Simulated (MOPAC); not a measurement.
# PM6-D3 run of HBS (hydrogen boron sulfide)

Wanted: a structure relaxation of HBS (hydrogen boron sulfide). 

The results are computed with MOPAC 23.2.5.

6 further runs of the same task are left out: 6 set aside as unsound or not needed.

**What was measured.**

NIST CCCBDB quotes, for the gas: dipole moment 1.3 D.

The results are compared with them further down.

**1. The system as given**

HBS has 3 atoms, charge 0, and is taken as a singlet. SMILES: `B=S`. All atoms were displaced at random from a relaxed shape. The run starts from this shape.

Bond lengths: B1–S2 1.582 Å, B1–H3 1.157 Å. Angles: S2–B1–H3 178.8°.

**2. A geometry optimisation at PM6-D3**

File input.mop:

```
GNORM=0.05 MULLIK DISP CYCLES=300 PRECISE PM6-D3 AUX(PRECISION=9) THREADS=1
BHS

B     -0.043323    -0.021122     0.140534
S      0.404182     0.143445    -1.367563
H     -0.347631    -0.144437     1.250029
```

Launch:

```bash
$ mopac input.mop
```

input.out:

```text
MOPAC v23.2.5
PM6-D3 CALCULATION RESULTS

 *  PM6-D3     - CORRECT DISPERSION USING D3 METHOD
 *  PRECISE    - TIGHTER CRITERIA TO BE USED
 *  THREADS=1  - MULTI-THREADING NOT USED
 *  CYCLES=    - DO A MAXIMUM OF 300 STEPS
 *  GNORM      - EXIT WHEN GRADIENT NORM DROPS BELOW 0.050
 *  AUX        - OUTPUT AUXILIARY INFORMATION
 *  DISP       - PRINT DISPERSION AND HYDROGEN BOND ENERGIES
 *  MULLIK     - THE MULLIKEN ANALYSIS TO BE PERFORMED
GNORM=0.05 MULLIK DISP CYCLES=300 PRECISE PM6-D3 AUX(PRECISION=9) THREADS=1
 BHS

   ATOM   CHEMICAL          X               Y               Z
  NUMBER   SYMBOL      (ANGSTROMS)     (ANGSTROMS)     (ANGSTROMS)

     1       B         -0.04332300  *  -0.02112200  *   0.14053400  *
     2       S          0.40418200  *   0.14344500  *  -1.36756300  *
     3       H         -0.34763100  *  -0.14443700  *   1.25002900  *

          CARTESIAN COORDINATES

    NO.       ATOM           X           Y           Z

     1         B         -0.0433     -0.0211      0.1405
     2         S          0.4042      0.1434     -1.3676
     3         H         -0.3476     -0.1444      1.2500

           Empirical Formula: H B S  =     3 atoms

      MOLECULAR POINT GROUP   :   C2v

      RHF CALCULATION, NO. OF DOUBLY OCCUPIED LEVELS = 5

          Geometry optimization using EF

          DIAGONAL MATRIX USED AS START HESSIAN

 CYCLE:     1 TIME:   0.000 TIME LEFT:  2.00D  GRAD.:     9.273 HEAT:  20.48423
 CYCLE:     2 TIME:   0.008 TIME LEFT:  2.00D  GRAD.:     9.157 HEAT:  20.46192
 CYCLE:     3 TIME:   0.000 TIME LEFT:  2.00D  GRAD.:     5.514 HEAT:  20.45010
 CYCLE:     4 TIME:   0.000 TIME LEFT:  2.00D  GRAD.:     1.562 HEAT:  20.43962
 CYCLE:     5 TIME:   0.000 TIME LEFT:  2.00D  GRAD.:     1.231 HEAT:  20.43789
 CYCLE:     6 TIME:   0.008 TIME LEFT:  2.00D  GRAD.:     1.418 HEAT:  20.43396
 CYCLE:     7 TIME:   0.000 TIME LEFT:  2.00D  GRAD.:     0.593 HEAT:  20.43303
 CYCLE:     8 TIME:   0.000 TIME LEFT:  2.00D  GRAD.:     0.200 HEAT:  20.43296
 CYCLE:     9 TIME:   0.000 TIME LEFT:  2.00D  GRAD.:     0.001 HEAT:  20.43295

     GRADIENT =  0.00107 IS LESS THAN CUTOFF =  0.05000

 -------------------------------------------------------------------------------
 GNORM=0.05 MULLIK DISP CYCLES=300 PRECISE PM6-D3 AUX(PRECISION=9) THREADS=1
 BHS

     GEOMETRY OPTIMISED USING EIGENVECTOR FOLLOWING (EF).
     SCF FIELD WAS ACHIEVED

                              PM6-D3 CALCULATION

          FINAL HEAT OF FORMATION =         20.43295 KCAL/MOL =      85.49146 KJ/MOL

          TOTAL ENERGY            =      -5595.80325 KCAL/MOL = ELECTRONIC ENERGY + CORE-CORE REPULSION
          ENERGY OF ATOMS         =       5616.39420 KCAL/MOL
                              SUM =         20.59095 KCAL/MOL
          DISPERSION ENERGY       =         -0.15800 KCAL/MOL
                              SUM =         20.43295 KCAL/MOL = FINAL HEAT OF FORMATION

          TOTAL ENERGY            =       -242.65700 EV
          ELECTRONIC ENERGY       =       -416.12684 EV
          CORE-CORE REPULSION     =        173.46985 EV
          COSMO AREA              =         77.60 SQUARE ANGSTROMS
          COSMO VOLUME            =         61.28 CUBIC ANGSTROMS

          GRADIENT NORM           =          0.00107          =       0.00062 PER ATOM
          IONIZATION POTENTIAL    =         10.182313 EV
          HOMO LUMO ENERGIES (EV) =        -10.182  0.067
          NO. OF FILLED LEVELS    =          5
          MOLECULAR WEIGHT        =         43.8779         POINT GROUP:  C*v

          MOLECULAR DIMENSIONS (Angstroms)

            Atom       Atom       Distance
            H     3    S     2     2.75197
            B     1    S     2     0.00001
            B     1    H     3     0.00000

          SCF CALCULATIONS        =         12

          WALL-CLOCK TIME         =      0.031 SECONDS
          COMPUTATION TIME        =      0.028 SECONDS

   ATOM   CHEMICAL          X               Y               Z
  NUMBER   SYMBOL      (ANGSTROMS)     (ANGSTROMS)     (ANGSTROMS)

     1       B         -0.03736988  *  -0.02194480  *   0.14264372  *
     2       S          0.40330002  *   0.14387138  *  -1.37011686  *
     3       H         -0.36215286  *  -0.14414711  *   1.25752336  *

                             CARTESIAN COORDINATES

   1    B       -0.037369883    -0.021944804     0.142643723
   2    S        0.403300025     0.143871380    -1.370116863
   3    H       -0.362152863    -0.144147113     1.257523359

           Empirical Formula: H B S  =     3 atoms

      MOLECULAR POINT GROUP   :   C*v

                  EIGENVALUES
 -28.81443 -15.88103 -11.76964 -10.18231 -10.18231   0.06674   0.06674   0.16813
   2.34878   2.52450   2.52450   2.53681   2.53681   5.10131

              NET ATOMIC CHARGES AND DIPOLE CONTRIBUTIONS

  ATOM NO.   TYPE          CHARGE      No. of ELECS.   s-Pop       p-Pop       d-Pop
    1          B           0.261941        2.7381     1.16351     1.57455
    2          S          -0.348816        6.3488     1.94717     4.27559     0.12606
    3          H           0.086875        0.9131     0.91313
 DIPOLE           X         Y         Z       TOTAL
 POINT-CHG.    -0.874    -0.329     3.000     3.142
 HYBRID         0.413     0.155    -1.416     1.483
 SUM           -0.461    -0.174     1.583     1.658

          ATOMIC ORBITAL ELECTRON POPULATIONS

     Atom    s        px        py        pz      x^2-y^2     xz        z^2       yz        xy
    1  B   1.16351   0.41430   0.38562   0.77463
    2  S   1.94717   1.54629   1.57771   1.15159   0.00322   0.03695   0.04909   0.03358   0.00321
    3  H   0.91313

           MULLIKEN POPULATION ANALYSIS

        MULLIKEN POPULATIONS AND CHARGES

      NO.  ATOM   POPULATION      CHARGE
        1    B     2.562716      0.437284
        2    S     6.539331     -0.539331
        3    H     0.897953      0.102047

 *                    *
 * JOB ENDED NORMALLY *
 *                    *

 TOTAL JOB TIME:             0.03 SECONDS

 == MOPAC DONE ==
```

Wall time 0.06 s (1 thread of Arm Neoverse N1, shared host).

Step by step:

```tsv
step	energy from the first frame kept (eV)	largest force (eV/Å)
0	0.0000	0.3214
1	-0.0010	0.3006
2	-0.0015	0.1754
3	-0.0019	0.0543
4	-0.0020	0.0428
5	-0.0022	0.0494
6	-0.0022	0.0209
7	-0.0022	0.0070
8	-0.0022	0.0000
```

After the run. Bond lengths: B1–S2 1.584 Å, B1–H3 1.168 Å. Angles: S2–B1–H3 180.0°.

**3. Summary of results**

At PM6-D3:

| quantity | value |
| --- | --- |
| total energy at the end | -8.91748 Eh |
| dipole moment | 1.66 D |
| HOMO energy | -10.18 eV |
| LUMO energy | 0.07 eV |
| HOMO–LUMO gap | 10.25 eV |
| dispersion energy | -0.66 kJ/mol |
| heat of formation | 20.4 kcal/mol |

In words: At the final geometry: Bond lengths: B1–S2 1.584 Å, B1–H3 1.168 Å. Angles: S2–B1–H3 180.0°. The optimisation took 8 steps and changed the energy by -0.002 eV. Mulliken charges run from -0.54 on S2 to +0.44 on B1. Experiment gives 1.30 D for the dipole moment (NIST CCCBDB), so the computed value is 0.36 D (28 %) too high.
